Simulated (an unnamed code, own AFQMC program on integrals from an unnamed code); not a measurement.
# C2H3O+ (singlet): AFQMC on the coupled-cluster ladder, def2-TZVP, part 2 of 2

unnamed code, Gaussian basis, and an in-house AFQMC program on its integrals; all values are calculated; def2-TZVP, frozen cores. Earlier steps stand in the parts before.

## Step 9: CCSDT(Q) on RHF

in.yaml

```yaml
crystal:
  periodic: [false, false, false]
  atoms:
    - {symbol: C, position_ang: [-0.320762, 0.307470, -0.192060]}
    - {symbol: C, position_ang: [0.620050, -0.594882, 0.371445]}
    - {symbol: O, position_ang: [1.359543, -1.303331, 0.814087]}
    - {symbol: H, position_ang: [-0.073368, 0.449326, -1.261266]}
    - {symbol: H, position_ang: [-1.332431, -0.127595, -0.083639]}
    - {symbol: H, position_ang: [-0.253032, 1.269012, 0.351432]}
basis:
  gaussian: {orbitals: def2-TZVP}
total_charge: 1
magnetization: {spin_polarized: false}
correlation: {method: ccsdt_q, electrons: outside_noble_gas}
```

Launch:

```
$ dft run in.yaml --threads 1 --pin off --events-out ev --progress --plain --max-ram 16896MiB --backend cuda --devices 0, --max-vram 18GiB
```

What it wrote, shortened:

```text
Functional definition: HF
  name "HF"
  cite "Fock, Z. Phys. 61, 126 (1930) doi:10.1007/BF01340294"
  parent pbe
[...]
1493 factors; integrals over basis functions are off by at most 2.2e-7 eV
[...]
mean field -4139.43900602 eV, -152.1215776587 hartree, gradient 2.8e-6 eV, S^2 0.000000; 0 other end points of the search recorded, 0 dependent functions left out
3 core orbitals not correlated: weight in the atoms' cores, before any rotation towards them, 1.000 or more for the frozen orbitals, at most 0.000 for the correlated occupied ones
reference -4139.43900602 eV, -152.1215776587 hartree; 8, 8 occupied and 100, 100 virtual orbitals, 1493 factors
second order -14.25512015 eV of doubles, -0.00000000 eV of singles
cycle   1  -14.05426959 eV  change    2.0e-1 eV  update   1.2e-1
[...]
cycle  14  -15.25756506 eV  change    5.1e-7 eV  update   5.3e-7
perturbative correction -0.04091051 eV, -0.0015034334 hartree
Total energy: -4154.73748159 eV, -152.6837862662 hartree
```

Run time: 48 s. Hardware: 1 × NVIDIA H100 80GB HBM3 with 1 thread of AMD EPYC 7R13 (Zen 3), shared host; peak host memory 0.93 GiB.

From the report: correlation -15.2985 eV; T1 0.015; largest double amplitude 0.07.

## Step 10: CCSD(T) on RHF

in.yaml: that of step 9 with these lines changed.

```diff
@@ -10,5 +10,5 @@
 basis:
-  gaussian: {orbitals: def2-TZVP}
+  gaussian: {orbitals: def2-TZVPP}
 total_charge: 1
 magnetization: {spin_polarized: false}
-correlation: {method: ccsdt_q, electrons: outside_noble_gas}
+correlation: {method: ccsd_t, electrons: outside_noble_gas}
```

The command is unchanged.

What it wrote, shortened:

```text
Functional definition: HF
  name "HF"
  cite "Fock, Z. Phys. 61, 126 (1930) doi:10.1007/BF01340294"
  parent pbe
[...]
817 factors; integrals over basis functions are off by at most 1.1e-3 eV
[...]
mean field -4139.46919247 eV, -152.1226869903 hartree, gradient 2.8e-6 eV, S^2 0.000000; 0 other end points of the search recorded, 0 dependent functions left out
3 core orbitals not correlated: weight in the atoms' cores, before any rotation towards them, 1.000 or more for the frozen orbitals, at most 0.000 for the correlated occupied ones
reference -4139.46919247 eV, -152.1226869903 hartree; 8, 8 occupied and 124, 124 virtual orbitals, 817 factors
second order -14.44488148 eV of doubles, -0.00000000 eV of singles
cycle   1  -14.21833162 eV  change    2.3e-1 eV  update   1.0e-1
[...]
cycle   9  -14.76110338 eV  change   -1.6e-6 eV  update   7.0e-6
perturbative correction -0.65712518 eV, -0.0241489049 hartree
Total energy: -4154.88742103 eV, -152.6892964389 hartree
```

Wall time 4.2 s (1 × NVIDIA H100 80GB HBM3 with 1 thread of AMD EPYC 7R13 (Zen 3), shared host); peak host memory 0.81 GiB.

From the report: correlation -15.4182 eV; T1 0.016; largest double amplitude 0.06.

## Step 11: CCSD(T) on RHF

in.yaml: that of step 10 with these lines changed.

```diff
@@ -10,3 +10,3 @@
 basis:
-  gaussian: {orbitals: def2-TZVPP}
+  gaussian: {orbitals: "def2-QZVPP.json"}
 total_charge: 1
```

Same command.

What it wrote, shortened:

```text
Functional definition: HF
  name "HF"
  cite "Fock, Z. Phys. 61, 126 (1930) doi:10.1007/BF01340294"
  parent pbe
[...]
1580 factors; integrals over basis functions are off by at most 8.6e-4 eV
[...]
mean field -4139.65439667 eV, -152.1294931193 hartree, gradient 1.5e-6 eV, S^2 0.000000; 0 other end points of the search recorded, 0 dependent functions left out
3 core orbitals not correlated: weight in the atoms' cores, before any rotation towards them, 1.000 or more for the frozen orbitals, at most 0.000 for the correlated occupied ones
reference -4139.65439667 eV, -152.1294931193 hartree; 8, 8 occupied and 250, 250 virtual orbitals, 1580 factors
second order -15.43058450 eV of doubles, -0.00000000 eV of singles
cycle   1  -15.03125687 eV  change    4.0e-1 eV  update   1.1e-1
[...]
cycle   9  -15.58891722 eV  change   -6.1e-6 eV  update   7.0e-6
perturbative correction -0.72050171 eV, -0.0264779495 hartree
Total energy: -4155.96381561 eV, -152.7288532101 hartree
```

It took 12 s on 1 × NVIDIA H100 80GB HBM3 with 1 thread of AMD EPYC 7R13 (Zen 3), shared host; peak host memory 1.3 GiB.

From the report: correlation -16.3094 eV; T1 0.016; largest double amplitude 0.06.

## Step 12: Phaseless AFQMC, CISD trial on RHF

It reads the integrals that the CCSD(T) run on this determinant wrote.

Launch:

```
$ afqmc ham --method phaseless --trial cisd --walkers 3000 --populations 20 --least-time 60 --time-step 0.005 --steps-per-block 50 --equilibration-blocks 28 --max-blocks 4000 --target-error 0.00024 --factor-cut 1e-05 --seed 9473 --release-times 0.24,0.51,0.99,1.5 --release-step 0.03 --release-every 4 --taylor-order 6
```

What it wrote:

```text
orbitals 108  electrons 8 8  factors 748 of 748
reference energy -152.12157749 Eh
CCSD correlation -0.53652021 Eh in 9 cycles, weight of the determinant in the CISD state 0.8504
energy of the start -152.658083 Eh
 block  time / (1/Eh)  mean weight  energy / Eh
     1     0.250  1.0000  -152.651807
     2     0.500  1.0001  -152.664501
     3     0.750  0.9995  -152.670938
     4     1.000  0.9998  -152.675538
     5     1.250  0.9994  -152.678842
     6     1.500  1.0000  -152.678708
     7     1.750  0.9995  -152.680644
     8     2.000  1.0004  -152.683085
     9     2.250  1.0004  -152.683341
    10     2.500  1.0003  -152.684914
    13     3.250  1.0005  -152.685025
    16     4.000  0.9999  -152.686582
    19     4.750  0.9995  -152.682798
    22     5.500  1.0002  -152.683184
    25     6.250  0.9998  -152.682763
    28     7.000  1.0007  -152.682732
    31     7.750  1.0001  -152.682939
    34     8.500  1.0001  -152.681332
    37     9.250  0.9999  -152.682020
    40    10.000  0.9997  -152.681147
    43    10.750  1.0003  -152.681754
    46    11.500  0.9996  -152.686390
    49    12.250  1.0009  -152.684311
    52    13.000  0.9997  -152.684133
    55    13.750  1.0005  -152.684048
    58    14.500  0.9993  -152.680281
    61    15.250  1.0002  -152.681817
    64    16.000  0.9996  -152.683411
    67    16.750  1.0005  -152.687304
    70    17.500  0.9993  -152.684431
    73    18.250  1.0002  -152.683042
    76    19.000  0.9998  -152.681728
    79    19.750  0.9997  -152.684500
    82    20.500  1.0002  -152.686887
    85    21.250  1.0001  -152.681665
    88    22.000  0.9996  -152.683428
    91    22.750  1.0004  -152.679061
    94    23.500  1.0002  -152.681916
    97    24.250  1.0005  -152.686763
   100    25.000  1.0005  -152.681616
   103    25.750  0.9997  -152.681061
   106    26.500  1.0000  -152.683926
   109    27.250  1.0003  -152.685029
   112    28.000  1.0000  -152.688597
   115    28.750  0.9993  -152.683168
   118    29.500  0.9998  -152.681672
   121    30.250  1.0004  -152.684912
   124    31.000  0.9996  -152.684140
   127    31.750  0.9998  -152.684751
   130    32.500  0.9996  -152.683903
   133    33.250  1.0004  -152.682075
error from the spread of 20 populations
released: time / (1/Eh)  energy / Eh  error  mean overlap
  0.24  -152.683386  0.000291  0.9987
  0.51  -152.683532  0.000287  0.9931
  0.99  -152.683038  0.000405  0.9912
  1.50  -152.683409  0.000421  0.9812
energy -152.683236 +/- 0.000205 Eh
```

Energy -4154.7225 ± 0.0056 eV. Caveats: constraint bias not in the error.

## Step 13: UHF

in.yaml: that of step 11 with these lines changed.

```diff
@@ -10,5 +10,6 @@
 basis:
-  gaussian: {orbitals: "def2-QZVPP.json"}
+  gaussian: {orbitals: def2-TZVP}
 total_charge: 1
-magnetization: {spin_polarized: false}
-correlation: {method: ccsd_t, electrons: outside_noble_gas}
+magnetization: {spin_polarized: true, initial_magnetization: 0}
+hamiltonian: {xc: hf}
+output: {orbitals: {seedname: orbitals}}
```

Launch:

```
$ dft run in.yaml --threads 1 --pin off --events-out ev --progress --plain --max-ram 16896MiB --backend cuda --devices 0, --max-vram 18GiB
```

What it wrote:

```text
Functional definition: HF
  name "HF"
  cite "Fock, Z. Phys. 61, 126 (1930) doi:10.1007/BF01340294"
  parent pbe
  exchange = exact_x
  correlation = 0
780 factors; their error is unknown
mean field evaluation 1: about -4135.2146 eV, gradient 3.3e1 eV
mean field evaluation 2: about -4137.1521 eV, gradient 2.7e1 eV
mean field evaluation 4: about -4139.3647 eV, gradient 1.0e0 eV
mean field evaluation 8: about -4139.4385 eV, gradient 4.4e-1 eV
mean field -4139.43894137 eV, -152.1215752828 hartree, gradient 8.8e-6 eV, S^2 0.000000; 0 other end points of the search recorded, 0 dependent functions left out
reference -4139.43894137 eV, -152.1215752828 hartree; 11, 11 occupied and 100, 100 virtual orbitals, 780 factors
Total energy: -4139.43894137 eV, -152.1215752828 hartree
```

Run time: 3.3 s. Hardware: 1 × NVIDIA H100 80GB HBM3 with 1 thread of AMD EPYC 7R13 (Zen 3), shared host; peak host memory 1.6 GiB.

From the report: ⟨S²⟩ of the determinant 0.000 (pure singlet: 0.00).

## Step 14: AFQMC on the ladder

On the RHF determinant, counted from CCSDT(Q) (a yardstick, not exact):

```csv
level,energy (eV),from CCSDT(Q) (kcal/mol),statistical error (kcal/mol)
HF,-4139.4390,+352.79,
MP2,-4153.6941,+24.06,
CCSD,-4154.0385,+16.12,
CCSD(T),-4154.6862,+1.18,
CCSDT(Q),-4154.7375,0.00,
"Phaseless AFQMC, CISD trial, step 0.005, 3000 walkers",-4154.7225,+0.34,0.13
```

The functionals' totals stand on their own zeros and serve differences with other points: PBE -4158.090 eV; r2SCAN -4160.663 eV; PBE0 -4158.131 eV; B3LYP -4163.024 eV; wB97M-V -4161.412 eV; B2PLYP -4159.782 eV.

## Step 15: What came out

The summary covers parts 1 to 2.

```
                                        quantity                  value
                    CCSD(T) on RHF from CCSDT(Q)         +1.18 kcal/mol
Phaseless AFQMC, CISD trial on RHF from CCSDT(Q)  +0.34 ± 0.13 kcal/mol
```

**Reading.** On RHF the phaseless walk with the CISD trial lies +0.34 kcal/mol from CCSDT(Q), within three error bars. Error bars are statistical and leave out the constraint, the time step and what remains of the start.
